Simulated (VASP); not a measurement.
Bulk modulus of hcp metals: measurement against PBEsol

Computed values from VASP (plane waves, PAW); cells keep the symmetry of their structure type. Static lattice, from a third-order Birch-Murnaghan fit over five volumes at each level.

Here x stands for PBEsol B0 and y for measured B0.

| solid | PBEsol B0 (GPa) | measured B0 (GPa) | cut-off (eV) | basis of the measured value |
|---|---|---|---|---|
| Tl | 35.4 | ? | 520 | 0 K, zero-point corrected |
| Mg | 37.6 | 38.6 | 520 | 0 K, zero-point corrected |
| Zn | 90.6 | 69.7 | 520 | 0 K, zero-point corrected |
| Hf | 114.4 | 109.7 | 520 | 0 K, zero-point corrected |
| Ti | 119.2 | 108.3 | 520 | 0 K, zero-point corrected |
| Tc | 326.2 | 303.1 | 520 | 0 K, zero-point corrected |
| Ru | 348.4 | 317.7 | 520 | 0 K, zero-point corrected |
| Os | 442.0 | 424.6 | 520 | 0 K, zero-point corrected |

Taking a straight line for y over the 7 complete rows: With u = x - 211, the rows have u = -173.40, -120.40, -96.60, -91.80, 115.20, 137.40, 231.00. Means: u 0.20000, y 195.96. About the means, the sum of products is 140750 and the sum of squares of u is 147830; the slope is their ratio. Least squares gives y = 195.77 + 0.95211·u. Residuals (row less fit): 7.93, -11.44, 5.90, -0.07, -2.35, -8.89, 8.89; standard error 8.86 (degrees of freedom: 5). The slope is 0.952 with a standard error of 0.023. Before the fit, PBEsol less measured has mean 15.24, mean absolute 15.53 and median absolute 17.40 GPa over these 7 rows.

Problem. Predict the withheld y at x = 35.4 from the fit, and compare with measurement.

Solution. u = -175.60, so y = 195.77 + 0.95211 × (-175.60) = 28.58 GPa. The measured value is 37.4 GPa, 8.82 GPa above the prediction (2.3 % of the range of y in the table). The row lies outside the fitted rows, so this is an extrapolation. From the scatter of the fitted rows alone, a prediction at this place has a standard error of 10.30 GPa, so the miss is 0.9 times that.

Plain PBEsol misses this row by -2.0 GPa. The rows are a random draw of 8 from the 8 solids that have both values on this basis (zero-point corrected by the source), of 12 computed in this series. Not drawn: V to Ni and open 4f shells, rows kept for tests, unfit runs, cells that left their space group, values derived or compiled from fits, values whose temperature is given only as extrapolated, encyclopaedia, home-page and unnamed sources, sources from 2025 on. Measured values as quoted by these papers, many of them computational: Tl K. Lejaeghere et al., Critical reviews in solid state and materials sciences/CRC critical reviews in solid state and materials sciences (2013), arXiv:1204.2733; Mg K. Lejaeghere et al., Critical reviews in solid state and materials sciences/CRC critical reviews in solid state and materials sciences (2013), arXiv:1204.2733; Zn Vázquez-Parga, Fernández-Martínez, Viñes, J. Chem. Theory Comput. (2023), doi:10.1021/acs.jctc.3c00612, Supporting …; Hf Vázquez-Parga, Fernández-Martínez, Viñes, J. Chem. Theory Comput. (2023), doi:10.1021/acs.jctc.3c00612, Supporting …; Ti Vázquez-Parga, Fernández-Martínez, Viñes, J. Chem. Theory Comput. (2023), doi:10.1021/acs.jctc.3c00612, Supporting …; Tc Vázquez-Parga, Fernández-Martínez, Viñes, J. Chem. Theory Comput. (2023), doi:10.1021/acs.jctc.3c00612, Supporting …; Ru Vázquez-Parga, Fernández-Martínez, Viñes, J. Chem. Theory Comput. (2023), doi:10.1021/acs.jctc.3c00612, Supporting …; Os Vázquez-Parga, Fernández-Martínez, Viñes, J. Chem. Theory Comput. (2023), doi:10.1021/acs.jctc.3c00612, Supporting ….
